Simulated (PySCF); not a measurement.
# H2S2 at SVWN5/STO-3G

Aim: the vertical ionisation energy of H2S2 at SVWN5/STO-3G, from 2 runs. The job is set up through a Python script.

The results are computed with PySCF 2.14.0.

8 further runs of the same task are left out: 8 set aside as unsound or not needed.

### 1 Starting point

H2S2 has 4 atoms, charge 0, and is taken as a singlet. The shape is that of a GFN2-xTB optimisation.

Bond lengths: S1–S2 2.045 Å, S1–H3 1.340 Å, S2–H4 1.340 Å. Angles: S1–S2–H4 98.2°, S2–S1–H3 98.1°.

### 2 The energy at SVWN5/STO-3G

job.py

```python
# H2S2
from pyscf import gto, dft

molecule = gto.M(
    atom='''
S   -0.427380  -0.511820  -0.893940
S   -0.422510   0.717510   0.740680
H    0.706880  -0.077850  -1.459730
H    0.143010  -0.127830   1.612990
''',
    charge=0,
    spin=0,
    verbose=3,
    basis='sto-3g',
    max_memory=1860,
)

mf = dft.RKS(molecule, xc='svwn')
mf.grids.level = 5
mf.conv_tol = 1e-10
mf.kernel()
if not mf.converged:
    mf = mf.newton().run(mf.mo_coeff, mf.mo_occ)

energy = mf.e_tot
print('E = %.10f Eh' % energy)
```

On the command line:

```console
OMP_NUM_THREADS=1 python job.py
```

The program printed:

```text
converged SCF energy = -785.897989591167
E = -785.8979895912 Eh
```

It took 1.6 s on 1 thread of Arm Neoverse V1, shared host; peak memory 0.14 GiB.

### 3 The doublet cation

run.py

```python
from pyscf import gto, dft

molecule = gto.M(
    atom='''
S     -0.427380    -0.511820    -0.893940
S     -0.422510     0.717510     0.740680
H      0.706880    -0.077850    -1.459730
H      0.143010    -0.127830     1.612990
''',
    charge=1,
    basis='sto-3g',
    spin=1,
    max_memory=1860,
    verbose=4,
)

calc0 = dft.UKS(molecule)
calc0.xc = 'svwn'
calc0.conv_tol = 1e-10
calc0.grids.level = 5
calc0.kernel()
if not calc0.converged:
    calc0 = calc0.newton().run(calc0.mo_coeff, calc0.mo_occ)

energy = calc0.e_tot
print(f'total energy: {energy:.8f} hartree')
```

On the command line:

```console
OMP_NUM_THREADS=1 python run.py
```

The program printed:

```text
PySCF version 2.14.0

[INPUT] num. atoms = 4
[INPUT] num. electrons = 33
[INPUT] charge = 1
[INPUT] spin (= nelec alpha-beta = 2S) = 1
[INPUT] symmetry False subgroup None
[INPUT] Mole.unit = angstrom
[INPUT] Symbol           X                Y                Z      unit          X                Y                Z       unit  Magmom
[INPUT]  1 S     -0.427380000000  -0.511820000000  -0.893940000000 AA   -0.807631151117  -0.967199625075  -1.689301771794 Bohr   0.0
[INPUT]  2 S     -0.422510000000   0.717510000000   0.740680000000 AA   -0.798428184890   1.355897391637   1.399682345943 Bohr   0.0
[INPUT]  3 H      0.706880000000  -0.077850000000  -1.459730000000 AA    1.335809602933  -0.147115178797  -2.758489915811 Bohr   0.0
[INPUT]  4 H      0.143010000000  -0.127830000000   1.612990000000 AA    0.270249733074  -0.241563690503   3.048109341662 Bohr   0.0

nuclear repulsion = 85.5583699658017
number of shells = 12
number of NR pGTOs = 60
number of NR cGTOs = 20
basis = sto-3g
ecp = {}

******** <class 'pyscf.dft.uks.UKS'> ********
method = UKS
initial guess = minao
damping factor = 0
level_shift factor = 0
DIIS = <class 'pyscf.scf.diis.CDIIS'>
diis_start_cycle = 1
diis_space = 8
diis_damp = 0
SCF conv_tol = 1e-10
SCF conv_tol_grad = None
SCF max_cycles = 50
direct_scf = True
direct_scf_tol = 1e-13
number electrons alpha = 17  beta = 16
XC library pyscf.dft.libxc version 7.0.0
    S. Lehtola, C. Steigemann, M. J.T. Oliveira, and M. A.L. Marques.,  SoftwareX 7, 1–5 (2018)
XC functionals = svwn
    P. A. M. Dirac.,  Math. Proc. Cambridge Philos. Soc. 26, 376 (1930)
    F. Bloch.,  Z. Phys. 57, 545 (1929)
    S. H. Vosko, L. Wilk, and M. Nusair.,  Can. J. Phys. 58, 1200 (1980)
radial grids:
    Treutler-Ahlrichs [JCP 102, 346 (1995); DOI:10.1063/1.469408] (M4) radial grids

becke partition: Becke, JCP 88, 2547 (1988); DOI:10.1063/1.454033
pruning grids: <function nwchem_prune>
grids dens level: 5
symmetrized grids: False
atomic radii adjust function: <function treutler_atomic_radii_adjust>
small_rho_cutoff = 0
Set gradient conv threshold to 1e-05
tot grids = 133176
init E= -785.647318060643
[... the frontier-level lines of each cycle are left out ...]

cycle= 1 E= -785.64421097434  delta_E= 0.00311  |g|= 0.0845  |ddm|=  1.9
cycle= 2 E= -785.652011350121  delta_E= -0.0078  |g|= 0.0385  |ddm|= 0.404
cycle= 3 E= -785.60666312978  delta_E= 0.0453  |g|= 0.178  |ddm|= 1.05
cycle= 4 E= -785.645915523766  delta_E= -0.0393  |g|= 0.078  |ddm|= 1.25
cycle= 5 E= -785.652967552181  delta_E= -0.00705  |g|= 0.0266  |ddm|= 0.248
cycle= 6 E= -785.651199035542  delta_E= 0.00177  |g|= 0.0455  |ddm|= 0.0944
cycle= 7 E= -785.651227972375  delta_E= -2.89e-05  |g|= 0.0452  |ddm|= 0.00112
cycle= 8 E= -785.653258852713  delta_E= -0.00203  |g|= 0.0216  |ddm|= 0.11
cycle= 9 E= -785.653849400731  delta_E= -0.000591  |g|= 0.000454  |ddm|= 0.0963
cycle= 10 E= -785.653841912703  delta_E= 7.49e-06  |g|= 0.00245  |ddm|= 0.0101
cycle= 11 E= -785.653848834378  delta_E= -6.92e-06  |g|= 0.000806  |ddm|= 0.0149
cycle= 12 E= -785.65384966178  delta_E= -8.27e-07  |g|= 8.77e-05  |ddm|= 0.00408
cycle= 13 E= -785.653849671178  delta_E= -9.4e-09  |g|= 1.58e-05  |ddm|= 0.000466
cycle= 14 E= -785.653849671495  delta_E= -3.17e-10  |g|= 7.63e-07  |ddm|= 7.57e-05
cycle= 15 E= -785.653849671495  delta_E= -4.55e-13  |g|= 1.31e-07  |ddm|= 4.31e-06
Extra cycle  E= -785.653849671461  delta_E= 3.41e-11  |g|= 5.22e-06  |ddm|= 2.42e-05
converged SCF energy = -785.653849671461  <S^2> = 0.75013548  2S+1 = 2.0001355
total energy: -785.65384967 hartree
```

It took 3.3 s on 1 thread of Arm Neoverse V1, shared host; peak memory 0.14 GiB.

### 4 Outcome

At SVWN5/STO-3G:

| quantity | value |
| --- | --- |
| singlet H2S2: total energy | -785.89799 Eh |
| singlet H2S2: dipole moment | 1.22 D |
| singlet H2S2: HOMO energy | -2.07 eV |
| singlet H2S2: LUMO energy | 3.22 eV |
| singlet H2S2: HOMO–LUMO gap | 5.29 eV |
| doublet cation: total energy | -785.65385 Eh |
| doublet cation: HOMO energy (highest over α and β) | -11.31 eV |
| doublet cation: LUMO energy (lowest over α and β) | -11.19 eV |
| doublet cation: ⟨S²⟩ | 0.750 |
| vertical ionisation energy (to the doublet cation) | 6.643 eV |

**Reading.** The vertical ionisation energy comes to 6.64 eV (153 kcal/mol). The negative HOMO energy of the first species, 2.07 eV, lies 4.57 eV below that difference. In a minimal basis such a difference can be off by several eV, whatever the method. Mulliken charges (doublet cation) run from +0.14 on H3 to +0.36 on S1; they depend strongly on the basis.
